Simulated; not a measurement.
# C₅H₁₀S: a spread of methods and bases, part 2 of 2

Gaussian basis; the settings change from run to run.

### 7 BLYP/STO-3G

File in.yaml:

```yaml
crystal:
  periodic: [false, false, false]
  atoms:
    - {symbol: S, position_ang: [0.171762, 1.124013, 2.523281]}
    - {symbol: C, position_ang: [-0.014156, 0.042754, 1.088483]}
    - {symbol: C, position_ang: [1.198514, -0.066179, 0.172768]}
    - {symbol: C, position_ang: [0.654829, -0.787790, -1.063519]}
    - {symbol: C, position_ang: [-0.858047, -0.458415, -1.112131]}
    - {symbol: C, position_ang: [-1.140389, 0.400960, 0.126088]}
    - {symbol: H, position_ang: [0.408597, 2.251201, 1.830544]}
    - {symbol: H, position_ang: [-0.217494, -0.937614, 1.535720]}
    - {symbol: H, position_ang: [1.532887, 0.944032, -0.086579]}
    - {symbol: H, position_ang: [2.040330, -0.575076, 0.644278]}
    - {symbol: H, position_ang: [1.174831, -0.482351, -1.973067]}
    - {symbol: H, position_ang: [0.803315, -1.865800, -0.965713]}
    - {symbol: H, position_ang: [-1.447516, -1.377467, -1.082068]}
    - {symbol: H, position_ang: [-1.136540, 0.060091, -2.031168]}
    - {symbol: H, position_ang: [-2.129644, 0.239430, 0.556392]}
    - {symbol: H, position_ang: [-1.064178, 1.465410, -0.119108]}
basis:
  gaussian: {orbitals: STO-3G}
hamiltonian: {xc: {name: BLYP}}
output: {forces: true}
```

Command:

```console
> dft run in.yaml --threads 2 --pin off --events-out ev --progress --plain --max-ram 32768MiB --backend cpu
```

What it wrote (excerpt; [...] marks lines left out):

```text
Functional definition: BLYP
  name "BLYP"
  cite "Becke, Phys. Rev. A 38, 3098 (1988) doi:10.1103/PhysRevA.38.3098"
  cite "Lee, Yang & Parr, Phys. Rev. B 37, 785 (1988) doi:10.1103/PhysRevB.37.785"
[...]
595 factors; integrals over basis functions are off by at most 5.3e-5 eV
[...]
mean field -15994.74408263 eV, -587.7960034096 hartree, gradient 3.8e-5 eV, S^2 0.000000; 0 other end points of the search recorded, 0 dependent functions left out
[...]
reference -15994.74436366 eV, -587.7960137373 hartree; 28, 28 occupied and 16, 16 virtual orbitals, 595 factors
Total energy: -15994.74436366 eV, -587.7960137373 hartree
Atom 0 at     0.171762     1.124013     2.523281 Å, force    -0.048562    -0.072023     1.765467 eV/Å
Atom 1 at    -0.014156     0.042754     1.088483 Å, force    -0.050156    -0.081001     1.486490 eV/Å
[...]
Atom 6 at     0.408597     2.251201     1.830544 Å, force     0.162067     0.749470    -0.671942 eV/Å
Atom 7 at    -0.217494    -0.937614     1.535720 Å, force    -0.138902    -0.674952     0.100922 eV/Å
Atom 8 at     1.532887     0.944032    -0.086579 Å, force     0.250923     0.568067    -0.253749 eV/Å
Atom 9 at     2.040330    -0.575076     0.644278 Å, force     0.561650    -0.418952     0.267596 eV/Å
Atom 10 at     1.174831    -0.482351    -1.973067 Å, force     0.315128     0.242970    -0.626047 eV/Å
Atom 11 at     0.803315    -1.865800    -0.965713 Å, force     0.074352    -0.690510     0.082196 eV/Å
Atom 12 at    -1.447516    -1.377467    -1.082068 Å, force    -0.365084    -0.603616     0.045390 eV/Å
Atom 13 at    -1.136540     0.060091    -2.031168 Å, force    -0.141107     0.365291    -0.627816 eV/Å
Atom 14 at    -2.129644     0.239430     0.556392 Å, force    -0.688168    -0.181307     0.238143 eV/Å
Atom 15 at    -1.064178     1.465410    -0.119108 Å, force    -0.008649     0.630145    -0.252095 eV/Å
Dipole moment:     0.004470     0.004529    -0.184156 e Å
```

Run time: 2.6 s. Hardware: 2 threads of AMD EPYC 7R13, shared host.

Largest force 1.768 eV/Å, dipole 0.89 D.

### 8 PBE-QIDH/def2-mTZVPP

This run has atoms shaken by 0.08 Å, relativity set to scalar, the search for lower states set to full.

File in.yaml:

```yaml
crystal:
  periodic: [false, false, false]
  atoms:
    - {symbol: S, position_ang: [0.178278, 1.119987, 2.564622]}
    - {symbol: C, position_ang: [-0.019776, 0.020046, 1.147247]}
    - {symbol: C, position_ang: [1.055166, -0.053283, 0.057819]}
    - {symbol: C, position_ang: [0.713799, -0.835551, -1.121147]}
    - {symbol: C, position_ang: [-0.805100, -0.474691, -1.035250]}
    - {symbol: C, position_ang: [-1.160466, 0.427116, 0.117832]}
    - {symbol: H, position_ang: [0.356184, 2.096368, 1.803366]}
    - {symbol: H, position_ang: [-0.231135, -0.983565, 1.438367]}
    - {symbol: H, position_ang: [1.601727, 0.916075, -0.120631]}
    - {symbol: H, position_ang: [1.946777, -0.474211, 0.571477]}
    - {symbol: H, position_ang: [1.264924, -0.546410, -1.980828]}
    - {symbol: H, position_ang: [0.858270, -2.144521, -0.909079]}
    - {symbol: H, position_ang: [-1.438889, -1.449434, -1.136680]}
    - {symbol: H, position_ang: [-1.123432, 0.000568, -1.978177]}
    - {symbol: H, position_ang: [-2.142081, 0.241089, 0.505773]}
    - {symbol: H, position_ang: [-1.145535, 1.413131, -0.118551]}
basis:
  gaussian: {orbitals: def2-mTZVPP}
hamiltonian: {xc: {name: PBE-QIDH}, pseudopotentials: {relativity: scalar}}
scf: {lower_state_search: full}
```

Same command.

What it wrote (excerpt; [...] marks lines left out):

```text
Functional definition: PBE-QIDH
  name "PBE-QIDH"
  cite "Brémond, Sancho-García, Pérez-Jiménez & Adamo, J. Chem. Phys. 141, 031101 (2014) doi:10.1063/1.4890314"
  cite "Perdew, Burke & Ernzerhof, Phys. Rev. Lett. 77, 3865 (1996) doi:10.1103/PhysRevLett.77.3865"
[...]
1603 factors; integrals over basis functions are off by at most 1.2e-3 eV
[...]
mean field -16187.58114082 eV, -594.8826345887 hartree, gradient 6.7e-6 eV, S^2 0.000000; 0 other end points of the search recorded, 0 dependent functions left out
10 core orbitals not correlated: weight in the atoms' cores, before any rotation towards them, 1.000 or more for the frozen orbitals, at most 0.000 for the correlated occupied ones
reference -16187.58115251 eV, -594.8826350180 hartree; 18, 18 occupied and 144, 144 virtual orbitals, 1603 factors
second order -27.56837001 eV of doubles, -0.00000000 eV of singles
Total energy: -16196.77060917 eV, -595.2203413217 hartree
Relativity: scalar
```

Wall time 14 s (2 threads of AMD EPYC 7R13, shared host); peak memory 0.47 GiB.

### 9 r2SCAN/def2-TZVPP

This run has D4 dispersion, relativity set to none.

File in.yaml:

```yaml
crystal:
  periodic: [false, false, false]
  atoms:
    - {symbol: S, position_ang: [0.171762, 1.124013, 2.523281]}
    - {symbol: C, position_ang: [-0.014156, 0.042754, 1.088483]}
    - {symbol: C, position_ang: [1.198514, -0.066179, 0.172768]}
    - {symbol: C, position_ang: [0.654829, -0.787790, -1.063519]}
    - {symbol: C, position_ang: [-0.858047, -0.458415, -1.112131]}
    - {symbol: C, position_ang: [-1.140389, 0.400960, 0.126088]}
    - {symbol: H, position_ang: [0.408597, 2.251201, 1.830544]}
    - {symbol: H, position_ang: [-0.217494, -0.937614, 1.535720]}
    - {symbol: H, position_ang: [1.532887, 0.944032, -0.086579]}
    - {symbol: H, position_ang: [2.040330, -0.575076, 0.644278]}
    - {symbol: H, position_ang: [1.174831, -0.482351, -1.973067]}
    - {symbol: H, position_ang: [0.803315, -1.865800, -0.965713]}
    - {symbol: H, position_ang: [-1.447516, -1.377467, -1.082068]}
    - {symbol: H, position_ang: [-1.136540, 0.060091, -2.031168]}
    - {symbol: H, position_ang: [-2.129644, 0.239430, 0.556392]}
    - {symbol: H, position_ang: [-1.064178, 1.465410, -0.119108]}
basis:
  gaussian: {orbitals: def2-TZVPP}
hamiltonian: {xc: {name: r2SCAN}, dispersion: d4, pseudopotentials: {relativity: none}}
output: {forces: true}
```

Command:

```console
> dft run in.yaml --threads 2 --pin off --events-out ev --progress --plain --max-ram 32768MiB --backend cuda --devices 0, --max-vram 18GiB
```

What it wrote (excerpt; [...] marks lines left out):

```text
Functional definition: r2SCAN
  name "r2SCAN"
  cite "Furness, Kaplan, Ning, Perdew & Sun, J. Phys. Chem. Lett. 11, 8208 (2020) doi:10.1021/acs.jpclett.0c02405"
  cite "Furness, Kaplan, Ning, Perdew & Sun, J. Phys. Chem. Lett. 11, 9248 (2020) doi:10.1021/acs.jpclett.0c03077"
  parent r2scan
[...]
1774 factors; their error is unknown
[...]
mean field -16182.02720543 eV, -594.6785312275 hartree, gradient 5.1e-5 eV, S^2 0.000000; 0 other end points of the search recorded, 0 dependent functions left out
[...]
reference -16182.02721842 eV, -594.6785317050 hartree; 28, 28 occupied and 309, 309 virtual orbitals, 1774 factors
Total energy: -16182.12802971 eV, -594.6822364515 hartree
Atom 0 at     0.171762     1.124013     2.523281 Å, force     0.017220     0.105914     0.193959 eV/Å
Atom 1 at    -0.014156     0.042754     1.088483 Å, force    -0.026588    -0.133604     0.028701 eV/Å
[...]
Atom 6 at     0.408597     2.251201     1.830544 Å, force     0.002472     0.012242    -0.018448 eV/Å
Atom 7 at    -0.217494    -0.937614     1.535720 Å, force    -0.002252    -0.012299    -0.004551 eV/Å
Atom 8 at     1.532887     0.944032    -0.086579 Å, force    -0.009821     0.009550     0.005150 eV/Å
Atom 9 at     2.040330    -0.575076     0.644278 Å, force    -0.000738     0.005895    -0.001621 eV/Å
Atom 10 at     1.174831    -0.482351    -1.973067 Å, force     0.000963    -0.004667     0.005946 eV/Å
Atom 11 at     0.803315    -1.865800    -0.965713 Å, force    -0.000200     0.004822     0.002850 eV/Å
Atom 12 at    -1.447516    -1.377467    -1.082068 Å, force     0.002398     0.004246     0.002391 eV/Å
Atom 13 at    -1.136540     0.060091    -2.031168 Å, force    -0.002842    -0.003889     0.005510 eV/Å
Atom 14 at    -2.129644     0.239430     0.556392 Å, force     0.003106     0.006034    -0.001037 eV/Å
Atom 15 at    -1.064178     1.465410    -0.119108 Å, force     0.012189     0.004354     0.006316 eV/Å
Dipole moment:    -0.010259    -0.091831    -0.377512 e Å
```

It took 11 s on 1 × H100 (card shared with other runs) with 2 threads of AMD EPYC 7R13, shared host; peak host memory 0.89 GiB.

Largest force 0.222 eV/Å, dipole 1.87 D.

### 10 B2PLYP/pcseg-2

Set apart from the defaults: charge +1, multiplicity 2, density fitting with cc-pVTZ-jkfit, a grid of angular degree 47, relativity set to scalar.

in.yaml: that of step 9 with these lines changed.

```diff
@@ -20,4 +20,5 @@
 basis:
-  gaussian: {orbitals: def2-TZVPP}
-hamiltonian: {xc: {name: r2SCAN}, dispersion: d4, pseudopotentials: {relativity: none}}
-output: {forces: true}
+  gaussian: {orbitals: pcseg-2, fitting: {mean_field: cc-pVTZ-jkfit}, final_grid: {core_spheres: 20, valence_spheres: 16, degree: 47}}
+total_charge: 1
+magnetization: {spin_polarized: true, initial_magnetization: 1}
+hamiltonian: {xc: {name: B2PLYP}, pseudopotentials: {relativity: scalar}}
```

Same command.

What it wrote (excerpt; [...] marks lines left out):

```text
Functional definition: B2PLYP
  name "B2PLYP"
  cite "Grimme, J. Chem. Phys. 124, 034108 (2006) doi:10.1063/1.2148954"
  cite "Becke, Phys. Rev. A 38, 3098 (1988) doi:10.1103/PhysRevA.38.3098"
  cite "Lee, Yang & Parr, Phys. Rev. B 37, 785 (1988) doi:10.1103/PhysRevB.37.785"
[...]
816 factors; integrals over basis functions are off by at most 9.0e-1 eV
[...]
mean field -16188.21860964 eV, -594.9060611355 hartree, gradient 4.4e-6 eV, S^2 0.757843; 0 other end points of the search recorded, 0 dependent functions left out
10 core orbitals not correlated: weight in the atoms' cores, before any rotation towards them, 1.000 or more for the frozen orbitals, at most 0.000 for the correlated occupied ones
reference -16188.21880211 eV, -594.9060682087 hartree; 18, 17 occupied and 296, 297 virtual orbitals, 816 factors
second order -32.70282942 eV of doubles, -0.00000000 eV of singles
Total energy: -16197.04856605 eV, -595.2305560486 hartree
Relativity: scalar
```

Wall time 12 s (1 × H100 (card shared with other runs) with 2 threads of AMD EPYC 7R13, shared host); peak host memory 1.3 GiB.

⟨S²⟩ 0.758.

### 11 All runs side by side

```tsv
level	charge	multiplicity	geometry	functions	energy (eV)	time
LC-wPBE/def2-mTZVPP	0	1	shaken, point charge	172	-16179.172	6 s
r2SCAN/pcseg-2	0	1	relaxed	324	-16182.215	21 s
CCSD(T)/def2-mTZVPP	0	3	relaxed	172	-16154.196	23 s
HF/def2-mTZVPP	0	1	relaxed	172	-16129.703	2.4 s
HF/aug-pcseg-2	0	1	relaxed, point charge	510	-16142.227	12 s
BLYP/STO-3G	0	1	relaxed	44	-15994.744	2.6 s
PBE-QIDH/def2-mTZVPP	0	1	shaken	172	-16196.771	14 s
r2SCAN/def2-TZVPP	0	1	relaxed	337	-16182.128	11 s
B2PLYP/pcseg-2	1	2	relaxed	324	-16197.049	12 s
```

### 12 What came out

The summary covers parts 1 to 2.

| quantity | value |
| --- | --- |
| runs | 9 |
| quickest | HF/def2-mTZVPP, 2.4 s |
| slowest | CCSD(T)/def2-mTZVPP, 23 s |
| spread of total energies, same state and geometry | 187.5 eV |
| dipole, same state and geometry | 0.89 to 1.87 D |

In words: CCSD(T)/def2-mTZVPP took 10 times as long as HF/def2-mTZVPP. The jobs differ in tasks and options as well as level. Total energies at one charge and spin differ by 187 eV between levels, so only differences within one level mean anything. At the PBE0-D4/def2-TZVP geometry and in the same state, runs without warnings or point charges leave forces up to 1.77 eV/Å (BLYP/STO-3G).
